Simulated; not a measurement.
# BSiH5 (singlet): B2PLYP, RKS PBE0, RPA-PBE over a scan of the distance B1–H4 along a hydrogen transfer, cc-pVTZ

How well do these functionals follow the top wave-function level for BSiH5 (singlet) over a scan of the distance B1–H4 along a hydrogen transfer?

Program: an electronic-structure code, Gaussian basis. Level of theory: cc-pVTZ, all electrons in the functionals, frozen cores in the correlation of double hybrids and RPA. These are calculated values, not measurements.

Plan: B2PLYP, RKS PBE0, RPA-PBE, at 1.194 Å; 1.296 Å; 1.501 Å; 1.705 Å; 1.910 Å.

### Step 1. What is computed

The geometry derives from fragments relaxed apart (PBE0/def2-TZVP) and kept rigid, so it is no stationary point. A hydrogen atom is moved between rigid fragments.

7 atoms, charge 0, spin multiplicity 1.

Atoms are counted from 1 here; the program's logs count them from 0.

Bond lengths: B1–H2 1.193 Å, B1–H3 1.193 Å, B1–H4 1.193 Å, Si5–H6 1.526 Å, Si5–H7 1.526 Å. Angles: H2–B1–H3 120.0°, H2–B1–H4 120.0°, H3–B1–H4 120.0°, H6–Si5–H7 91.2°.

No dispersion term is added.

The geometry shown and the zero of energy belong to the point 1.194 Å. The yardstick, UCCSD(T), and other wave-function levels (R restricted, U unrestricted, valence and pair active spaces) come from earlier runs.

### Step 2. B2PLYP, 1.194 Å

in.yaml

```yaml
crystal:
  periodic: [false, false, false]
  atoms:
    - {symbol: B, position_ang: [-2.323226, 0.040114, 0.000000]}
    - {symbol: H, position_ang: [-2.919959, 1.073685, 0.000000]}
    - {symbol: H, position_ang: [-2.919959, -0.993457, 0.000000]}
    - {symbol: H, position_ang: [-1.129760, 0.040114, 0.000000]}
    - {symbol: Si, position_ang: [1.026774, 0.040114, 0.000000]}
    - {symbol: H, position_ang: [1.638955, -0.834170, 1.090012]}
    - {symbol: H, position_ang: [1.638955, -0.834170, -1.090012]}
basis:
  gaussian: {orbitals: cc-pVTZ}
magnetization: {spin_polarized: true, initial_magnetization: 0}
hamiltonian: {xc: {name: B2PLYP}}
correlation: {electrons: outside_noble_gas}
```

The run is started by

```bash
dft run in.yaml --threads 2 --pin off --events-out ev --progress --plain --max-ram 16896MiB --backend cuda --devices 0, --max-vram 18GiB
```

The program printed:

```text
Functional definition: B2PLYP
  name "B2PLYP"
  cite "Grimme, J. Chem. Phys. 124, 034108 (2006) doi:10.1063/1.2148954"
  cite "Becke, Phys. Rev. A 38, 3098 (1988) doi:10.1103/PhysRevA.38.3098"
  cite "Lee, Yang & Parr, Phys. Rev. B 37, 785 (1988) doi:10.1103/PhysRevB.37.785"
  parameter a = 0.53
  parameter c = 0.27
  exchange = (1 - a)*b88_x + a*exact_x
  correlation = (1 - c)*lyp_c + c*(mp2_os + mp2_ss)
757 factors; integrals over basis functions are off by at most 1.3e-3 eV
mean field evaluation 1: about -8625.2053 eV, gradient 8.4e0 eV
mean field evaluation 2: about -8625.2490 eV, gradient 8.4e0 eV
mean field evaluation 4: about -8625.7620 eV, gradient 6.5e-1 eV
mean field evaluation 8: about -8625.7675 eV, gradient 2.3e-2 eV
mean field evaluation 16: about -8625.7676 eV, gradient 6.2e-6 eV
mean field evaluation 32: about -8625.7613 eV, gradient 1.5e-1 eV
mean field -8625.76756871 eV, -316.9911113947 hartree, gradient 6.6e-6 eV, S^2 0.000000; 2 other end points of the search recorded, 0 dependent functions left out
6 core orbitals not correlated: weight in the atoms' cores, before any rotation towards them, 1.000 or more for the frozen orbitals, at most 0.000 for the correlated occupied ones
reference -8625.76772916 eV, -316.9911172913 hartree; 6, 6 occupied and 122, 122 virtual orbitals, 757 factors
second order -7.71619195 eV of doubles, -0.00000000 eV of singles
Total energy: -8627.85110099 eV, -317.0676797938 hartree
```

Run time: 1.5 s. Hardware: 1 × H100 (card shared with other runs) with 2 threads of AMD EPYC 7R13, shared host; peak host memory 0.82 GiB.

From the report: ⟨S²⟩ of the determinant 0.000 (pure singlet: 0.00).

### Step 3. B2PLYP, 1.296 Å

in.yaml

```yaml
crystal:
  periodic: [false, false, false]
  atoms:
    - {symbol: B, position_ang: [-2.325578, 0.040114, 0.000000]}
    - {symbol: H, position_ang: [-2.922311, 1.073685, 0.000000]}
    - {symbol: H, position_ang: [-2.922311, -0.993457, 0.000000]}
    - {symbol: H, position_ang: [-1.029578, 0.040114, 0.000000]}
    - {symbol: Si, position_ang: [1.024422, 0.040114, 0.000000]}
    - {symbol: H, position_ang: [1.636603, -0.834170, 1.090012]}
    - {symbol: H, position_ang: [1.636602, -0.834170, -1.090012]}
basis:
  gaussian: {orbitals: cc-pVTZ}
magnetization: {spin_polarized: true, initial_magnetization: 0}
hamiltonian: {xc: {name: B2PLYP}}
correlation: {electrons: outside_noble_gas}
```

Same command.

The program printed:

```text
Functional definition: B2PLYP
  name "B2PLYP"
  cite "Grimme, J. Chem. Phys. 124, 034108 (2006) doi:10.1063/1.2148954"
  cite "Becke, Phys. Rev. A 38, 3098 (1988) doi:10.1103/PhysRevA.38.3098"
  cite "Lee, Yang & Parr, Phys. Rev. B 37, 785 (1988) doi:10.1103/PhysRevB.37.785"
  parameter a = 0.53
  parameter c = 0.27
  exchange = (1 - a)*b88_x + a*exact_x
  correlation = (1 - c)*lyp_c + c*(mp2_os + mp2_ss)
758 factors; integrals over basis functions are off by at most 1.4e-3 eV
mean field evaluation 1: about -8625.1103 eV, gradient 7.8e0 eV
mean field evaluation 2: about -8625.1545 eV, gradient 7.8e0 eV
mean field evaluation 4: about -8625.6273 eV, gradient 7.2e-1 eV
mean field evaluation 8: about -8625.6336 eV, gradient 2.4e-2 eV
mean field evaluation 16: about -8625.6337 eV, gradient 7.4e-6 eV
mean field evaluation 32: about -8625.6273 eV, gradient 1.6e-1 eV
mean field -8625.63365485 eV, -316.9861901514 hartree, gradient 7.9e-6 eV, S^2 0.000000; 2 other end points of the search recorded, 0 dependent functions left out
6 core orbitals not correlated: weight in the atoms' cores, before any rotation towards them, 1.000 or more for the frozen orbitals, at most 0.000 for the correlated occupied ones
reference -8625.63381552 eV, -316.9861960558 hartree; 6, 6 occupied and 122, 122 virtual orbitals, 758 factors
second order -7.79103490 eV of doubles, -0.00000000 eV of singles
Total energy: -8627.73739494 eV, -317.0635011737 hartree
```

Run time: 2.2 s. Hardware: 1 × H100 (card shared with other runs) with 2 threads of AMD EPYC 7R13, shared host; peak host memory 0.82 GiB.

From the report: ⟨S²⟩ of the determinant 0.000 (pure singlet: 0.00).

From 1.194 Å: +2.6 kcal/mol.

### Step 4. B2PLYP, 1.501 Å

in.yaml

```yaml
crystal:
  periodic: [false, false, false]
  atoms:
    - {symbol: B, position_ang: [-2.330281, 0.040114, 0.000000]}
    - {symbol: H, position_ang: [-2.927014, 1.073685, 0.000000]}
    - {symbol: H, position_ang: [-2.927014, -0.993457, 0.000000]}
    - {symbol: H, position_ang: [-0.829281, 0.040114, 0.000000]}
    - {symbol: Si, position_ang: [1.019719, 0.040114, 0.000000]}
    - {symbol: H, position_ang: [1.631900, -0.834170, 1.090012]}
    - {symbol: H, position_ang: [1.631900, -0.834170, -1.090012]}
basis:
  gaussian: {orbitals: cc-pVTZ}
magnetization: {spin_polarized: true, initial_magnetization: 0}
hamiltonian: {xc: {name: B2PLYP}}
correlation: {electrons: outside_noble_gas}
```

Same command.

The program printed:

```text
Functional definition: B2PLYP
  name "B2PLYP"
  cite "Grimme, J. Chem. Phys. 124, 034108 (2006) doi:10.1063/1.2148954"
  cite "Becke, Phys. Rev. A 38, 3098 (1988) doi:10.1103/PhysRevA.38.3098"
  cite "Lee, Yang & Parr, Phys. Rev. B 37, 785 (1988) doi:10.1103/PhysRevB.37.785"
  parameter a = 0.53
  parameter c = 0.27
  exchange = (1 - a)*b88_x + a*exact_x
  correlation = (1 - c)*lyp_c + c*(mp2_os + mp2_ss)
759 factors; integrals over basis functions are off by at most 1.5e-3 eV
mean field evaluation 1: about -8624.5721 eV, gradient 7.1e0 eV
mean field evaluation 2: about -8624.6180 eV, gradient 7.1e0 eV
mean field evaluation 4: about -8625.0405 eV, gradient 7.9e-1 eV
mean field evaluation 8: about -8625.0476 eV, gradient 2.7e-2 eV
mean field evaluation 16: about -8625.0476 eV, gradient 5.0e-5 eV
mean field evaluation 32: about -8625.0487 eV, gradient 1.9e-6 eV
mean field -8625.04873633 eV, -316.9646947921 hartree, gradient 3.2e-6 eV, S^2 0.056008; 3 other end points of the search recorded, 0 dependent functions left out
6 core orbitals not correlated: weight in the atoms' cores, before any rotation towards them, 1.000 or more for the frozen orbitals, at most 0.000 for the correlated occupied ones
reference -8625.04889752 eV, -316.9647007159 hartree; 6, 6 occupied and 122, 122 virtual orbitals, 759 factors
second order -7.95544965 eV of doubles, -0.00000000 eV of singles
Total energy: -8627.19686893 eV, -317.0436372091 hartree
```

Wall time 3 s (1 × H100 (card shared with other runs) with 2 threads of AMD EPYC 7R13, shared host); peak host memory 0.82 GiB.

From the report: ⟨S²⟩ of the determinant 0.056 (pure singlet: 0.00).

From 1.194 Å: +15.1 kcal/mol.

### Step 5. B2PLYP, 1.705 Å

in.yaml

```yaml
crystal:
  periodic: [false, false, false]
  atoms:
    - {symbol: B, position_ang: [-2.334961, 0.040114, 0.000000]}
    - {symbol: H, position_ang: [-2.931694, 1.073685, 0.000000]}
    - {symbol: H, position_ang: [-2.931694, -0.993457, 0.000000]}
    - {symbol: H, position_ang: [-0.629961, 0.040114, 0.000000]}
    - {symbol: Si, position_ang: [1.015039, 0.040114, 0.000000]}
    - {symbol: H, position_ang: [1.627220, -0.834170, 1.090012]}
    - {symbol: H, position_ang: [1.627220, -0.834170, -1.090012]}
basis:
  gaussian: {orbitals: cc-pVTZ}
magnetization: {spin_polarized: true, initial_magnetization: 0}
hamiltonian: {xc: {name: B2PLYP}}
correlation: {electrons: outside_noble_gas}
```

The command is unchanged.

The program printed:

```text
Functional definition: B2PLYP
  name "B2PLYP"
  cite "Grimme, J. Chem. Phys. 124, 034108 (2006) doi:10.1063/1.2148954"
  cite "Becke, Phys. Rev. A 38, 3098 (1988) doi:10.1103/PhysRevA.38.3098"
  cite "Lee, Yang & Parr, Phys. Rev. B 37, 785 (1988) doi:10.1103/PhysRevB.37.785"
  parameter a = 0.53
  parameter c = 0.27
  exchange = (1 - a)*b88_x + a*exact_x
  correlation = (1 - c)*lyp_c + c*(mp2_os + mp2_ss)
761 factors; integrals over basis functions are off by at most 1.6e-3 eV
mean field evaluation 1: about -8623.9119 eV, gradient 6.8e0 eV
mean field evaluation 2: about -8623.9601 eV, gradient 6.8e0 eV
mean field evaluation 4: about -8624.3679 eV, gradient 7.0e-1 eV
mean field evaluation 8: about -8624.3725 eV, gradient 2.4e-2 eV
mean field evaluation 16: about -8624.3725 eV, gradient 6.0e-5 eV
mean field evaluation 32: about -8624.5175 eV, gradient 1.1e-6 eV
mean field evaluation 64: about -8624.5161 eV, gradient 1.8e-1 eV
mean field -8624.51754912 eV, -316.9451740222 hartree, gradient 1.3e-6 eV, S^2 0.533103; 7 other end points of the search recorded, 0 dependent functions left out
6 core orbitals not correlated: weight in the atoms' cores, before any rotation towards them, 1.000 or more for the frozen orbitals, at most 0.000 for the correlated occupied ones
reference -8624.51771124 eV, -316.9451799801 hartree; 6, 6 occupied and 122, 122 virtual orbitals, 761 factors
second order -7.61898772 eV of doubles, -0.00000000 eV of singles
Total energy: -8626.57483793 eV, -317.0207779915 hartree
```

Run time: 2.6 s. Hardware: 1 × H100 (card shared with other runs) with 2 threads of AMD EPYC 7R13, shared host; peak host memory 0.82 GiB.

From the report: ⟨S²⟩ of the determinant 0.533 (pure singlet: 0.00). The determinant is far from a pure spin state, so its energy mixes those of several spin states (harmless only where they are near-degenerate, as at dissociation).

From 1.194 Å: +29.4 kcal/mol.

### Step 6. B2PLYP, 1.910 Å

in.yaml

```yaml
crystal:
  periodic: [false, false, false]
  atoms:
    - {symbol: B, position_ang: [-2.339664, 0.040114, 0.000000]}
    - {symbol: H, position_ang: [-2.936397, 1.073685, 0.000000]}
    - {symbol: H, position_ang: [-2.936397, -0.993457, 0.000000]}
    - {symbol: H, position_ang: [-0.429664, 0.040114, 0.000000]}
    - {symbol: Si, position_ang: [1.010336, 0.040114, 0.000000]}
    - {symbol: H, position_ang: [1.622517, -0.834170, 1.090012]}
    - {symbol: H, position_ang: [1.622517, -0.834170, -1.090012]}
basis:
  gaussian: {orbitals: cc-pVTZ}
magnetization: {spin_polarized: true, initial_magnetization: 0}
hamiltonian: {xc: {name: B2PLYP}}
correlation: {electrons: outside_noble_gas}
```

Launched as before.

The program printed:

```text
Functional definition: B2PLYP
  name "B2PLYP"
  cite "Grimme, J. Chem. Phys. 124, 034108 (2006) doi:10.1063/1.2148954"
  cite "Becke, Phys. Rev. A 38, 3098 (1988) doi:10.1103/PhysRevA.38.3098"
  cite "Lee, Yang & Parr, Phys. Rev. B 37, 785 (1988) doi:10.1103/PhysRevB.37.785"
  parameter a = 0.53
  parameter c = 0.27
  exchange = (1 - a)*b88_x + a*exact_x
  correlation = (1 - c)*lyp_c + c*(mp2_os + mp2_ss)
759 factors; integrals over basis functions are off by at most 1.2e-3 eV
mean field evaluation 1: about -8623.0756 eV, gradient 7.2e0 eV
mean field evaluation 2: about -8623.1261 eV, gradient 7.2e0 eV
mean field evaluation 4: about -8623.5342 eV, gradient 2.9e0 eV
mean field evaluation 8: about -8623.6143 eV, gradient 7.0e-2 eV
mean field evaluation 16: about -8623.6143 eV, gradient 1.4e-4 eV
mean field evaluation 32: about -8623.4786 eV, gradient 7.7e0 eV
mean field evaluation 64: about -8624.2269 eV, gradient 2.9e-6 eV
mean field -8624.22687575 eV, -316.9344919730 hartree, gradient 2.1e-6 eV, S^2 0.833414; 5 other end points of the search recorded, 0 dependent functions left out
6 core orbitals not correlated: weight in the atoms' cores, before any rotation towards them, 1.000 or more for the frozen orbitals, at most 0.000 for the correlated occupied ones
reference -8624.22703816 eV, -316.9344979413 hartree; 6, 6 occupied and 122, 122 virtual orbitals, 759 factors
second order -7.21045605 eV of doubles, -0.00000000 eV of singles
Total energy: -8626.17386129 eV, -317.0060423718 hartree
```

Wall time 2.4 s (1 × H100 (card shared with other runs) with 2 threads of AMD EPYC 7R13, shared host); peak host memory 0.82 GiB.

From the report: ⟨S²⟩ of the determinant 0.833 (pure singlet: 0.00). The determinant is far from a pure spin state, so its energy mixes those of several spin states (harmless only where they are near-degenerate, as at dissociation).

From 1.194 Å: +38.7 kcal/mol.

### Step 7. RKS PBE0, 1.194 Å

in.yaml

```yaml
crystal:
  periodic: [false, false, false]
  atoms:
    - {symbol: B, position_ang: [-2.323226, 0.040114, 0.000000]}
    - {symbol: H, position_ang: [-2.919959, 1.073685, 0.000000]}
    - {symbol: H, position_ang: [-2.919959, -0.993457, 0.000000]}
    - {symbol: H, position_ang: [-1.129760, 0.040114, 0.000000]}
    - {symbol: Si, position_ang: [1.026774, 0.040114, 0.000000]}
    - {symbol: H, position_ang: [1.638955, -0.834170, 1.090012]}
    - {symbol: H, position_ang: [1.638955, -0.834170, -1.090012]}
basis:
  gaussian: {orbitals: cc-pVTZ}
hamiltonian: {xc: {name: PBE0}}
```

Same command.

The program printed:

```text
Functional definition: PBE0
  name "PBE0"
  cite "Adamo & Barone, J. Chem. Phys. 110, 6158 (1999) doi:10.1063/1.478522"
  cite "Perdew, Burke & Ernzerhof, Phys. Rev. Lett. 77, 3865 (1996) doi:10.1103/PhysRevLett.77.3865"
  parent pbe
  parameter a = 0.25
  parameter kappa = 0.804
  parameter beta = 0.06672455060314922
  exchange = (1 - a)*pbe_x(kappa = kappa, mu = beta*pi^2/3) + a*exact_x
  correlation = pbe_c(beta = beta)
796 factors; their error is unknown
mean field evaluation 1: about -8626.3986 eV, gradient 1.6e1 eV
mean field evaluation 2: about -8626.9496 eV, gradient 1.0e1 eV
mean field evaluation 4: about -8627.3628 eV, gradient 4.7e-1 eV
mean field evaluation 8: about -8627.3885 eV, gradient 2.0e-2 eV
mean field -8627.38847218 eV, -317.0506784987 hartree, gradient 1.3e-5 eV, S^2 0.000000; 0 other end points of the search recorded, 0 dependent functions left out
reference -8627.38850183 eV, -317.0506795883 hartree; 12, 12 occupied and 122, 122 virtual orbitals, 796 factors
Total energy: -8627.38850183 eV, -317.0506795883 hartree
```

Wall time 1.1 s (1 × H100 (card shared with other runs) with 2 threads of AMD EPYC 7R13, shared host); peak host memory 0.8 GiB.

### Step 8. RKS PBE0, 1.296 Å

in.yaml

```yaml
crystal:
  periodic: [false, false, false]
  atoms:
    - {symbol: B, position_ang: [-2.325578, 0.040114, 0.000000]}
    - {symbol: H, position_ang: [-2.922311, 1.073685, 0.000000]}
    - {symbol: H, position_ang: [-2.922311, -0.993457, 0.000000]}
    - {symbol: H, position_ang: [-1.029578, 0.040114, 0.000000]}
    - {symbol: Si, position_ang: [1.024422, 0.040114, 0.000000]}
    - {symbol: H, position_ang: [1.636603, -0.834170, 1.090012]}
    - {symbol: H, position_ang: [1.636602, -0.834170, -1.090012]}
basis:
  gaussian: {orbitals: cc-pVTZ}
hamiltonian: {xc: {name: PBE0}}
```

Launched as before.

The program printed:

```text
Functional definition: PBE0
  name "PBE0"
  cite "Adamo & Barone, J. Chem. Phys. 110, 6158 (1999) doi:10.1063/1.478522"
  cite "Perdew, Burke & Ernzerhof, Phys. Rev. Lett. 77, 3865 (1996) doi:10.1103/PhysRevLett.77.3865"
  parent pbe
  parameter a = 0.25
  parameter kappa = 0.804
  parameter beta = 0.06672455060314922
  exchange = (1 - a)*pbe_x(kappa = kappa, mu = beta*pi^2/3) + a*exact_x
  correlation = pbe_c(beta = beta)
796 factors; their error is unknown
mean field evaluation 1: about -8626.4064 eV, gradient 1.5e1 eV
mean field evaluation 2: about -8626.8711 eV, gradient 1.0e1 eV
mean field evaluation 4: about -8627.2846 eV, gradient 4.9e-1 eV
mean field evaluation 8: about -8627.3100 eV, gradient 2.3e-2 eV
mean field -8627.30999574 eV, -317.0477945428 hartree, gradient 1.5e-5 eV, S^2 0.000000; 0 other end points of the search recorded, 0 dependent functions left out
reference -8627.31002546 eV, -317.0477956348 hartree; 12, 12 occupied and 122, 122 virtual orbitals, 796 factors
Total energy: -8627.31002546 eV, -317.0477956348 hartree
```

It took 1.1 s on 1 × H100 (card shared with other runs) with 2 threads of AMD EPYC 7R13, shared host; peak host memory 0.8 GiB.

From 1.194 Å: +1.8 kcal/mol.

### Step 9. RKS PBE0, 1.501 Å

in.yaml

```yaml
crystal:
  periodic: [false, false, false]
  atoms:
    - {symbol: B, position_ang: [-2.330281, 0.040114, 0.000000]}
    - {symbol: H, position_ang: [-2.927014, 1.073685, 0.000000]}
    - {symbol: H, position_ang: [-2.927014, -0.993457, 0.000000]}
    - {symbol: H, position_ang: [-0.829281, 0.040114, 0.000000]}
    - {symbol: Si, position_ang: [1.019719, 0.040114, 0.000000]}
    - {symbol: H, position_ang: [1.631900, -0.834170, 1.090012]}
    - {symbol: H, position_ang: [1.631900, -0.834170, -1.090012]}
basis:
  gaussian: {orbitals: cc-pVTZ}
hamiltonian: {xc: {name: PBE0}}
```

Same command.

The program printed:

```text
Functional definition: PBE0
  name "PBE0"
  cite "Adamo & Barone, J. Chem. Phys. 110, 6158 (1999) doi:10.1063/1.478522"
  cite "Perdew, Burke & Ernzerhof, Phys. Rev. Lett. 77, 3865 (1996) doi:10.1103/PhysRevLett.77.3865"
  parent pbe
  parameter a = 0.25
  parameter kappa = 0.804
  parameter beta = 0.06672455060314922
  exchange = (1 - a)*pbe_x(kappa = kappa, mu = beta*pi^2/3) + a*exact_x
  correlation = pbe_c(beta = beta)
796 factors; their error is unknown
mean field evaluation 1: about -8626.0602 eV, gradient 1.4e1 eV
mean field evaluation 2: about -8626.3466 eV, gradient 1.0e1 eV
mean field evaluation 4: about -8626.8192 eV, gradient 6.2e-1 eV
mean field evaluation 8: about -8626.8454 eV, gradient 3.2e-1 eV
mean field evaluation 16: about -8626.8456 eV, gradient 5.3e-5 eV
mean field -8626.84557000 eV, -317.0307272117 hartree, gradient 5.3e-5 eV, S^2 0.000000; 0 other end points of the search recorded, 0 dependent functions left out
reference -8626.84559986 eV, -317.0307283091 hartree; 12, 12 occupied and 122, 122 virtual orbitals, 796 factors
Total energy: -8626.84559986 eV, -317.0307283091 hartree
```

Wall time 1.2 s (1 × H100 (card shared with other runs) with 2 threads of AMD EPYC 7R13, shared host); peak host memory 0.8 GiB.

From 1.194 Å: +12.5 kcal/mol.

### Step 10. RKS PBE0, 1.705 Å

in.yaml

```yaml
crystal:
  periodic: [false, false, false]
  atoms:
    - {symbol: B, position_ang: [-2.334961, 0.040114, 0.000000]}
    - {symbol: H, position_ang: [-2.931694, 1.073685, 0.000000]}
    - {symbol: H, position_ang: [-2.931694, -0.993457, 0.000000]}
    - {symbol: H, position_ang: [-0.629961, 0.040114, 0.000000]}
    - {symbol: Si, position_ang: [1.015039, 0.040114, 0.000000]}
    - {symbol: H, position_ang: [1.627220, -0.834170, 1.090012]}
    - {symbol: H, position_ang: [1.627220, -0.834170, -1.090012]}
basis:
  gaussian: {orbitals: cc-pVTZ}
hamiltonian: {xc: {name: PBE0}}
```

Launched as before.

The program printed:

```text
Functional definition: PBE0
  name "PBE0"
  cite "Adamo & Barone, J. Chem. Phys. 110, 6158 (1999) doi:10.1063/1.478522"
  cite "Perdew, Burke & Ernzerhof, Phys. Rev. Lett. 77, 3865 (1996) doi:10.1103/PhysRevLett.77.3865"
  parent pbe
  parameter a = 0.25
  parameter kappa = 0.804
  parameter beta = 0.06672455060314922
  exchange = (1 - a)*pbe_x(kappa = kappa, mu = beta*pi^2/3) + a*exact_x
  correlation = pbe_c(beta = beta)
796 factors; their error is unknown
mean field evaluation 1: about -8625.5824 eV, gradient 1.3e1 eV
mean field evaluation 2: about -8625.6846 eV, gradient 1.1e1 eV
mean field evaluation 4: about -8626.2597 eV, gradient 7.7e-1 eV
mean field evaluation 8: about -8626.2874 eV, gradient 3.1e-1 eV
mean field evaluation 16: about -8626.2875 eV, gradient 1.6e-5 eV
mean field -8626.28749464 eV, -317.0102183202 hartree, gradient 1.6e-5 eV, S^2 0.000000; 0 other end points of the search recorded, 0 dependent functions left out
reference -8626.28752472 eV, -317.0102194258 hartree; 12, 12 occupied and 122, 122 virtual orbitals, 796 factors
Total energy: -8626.28752472 eV, -317.0102194258 hartree
```

It took 1.2 s on 1 × H100 (card shared with other runs) with 2 threads of AMD EPYC 7R13, shared host; peak host memory 0.8 GiB.

From 1.194 Å: +25.4 kcal/mol.

(Continued in part 2 of 2.)
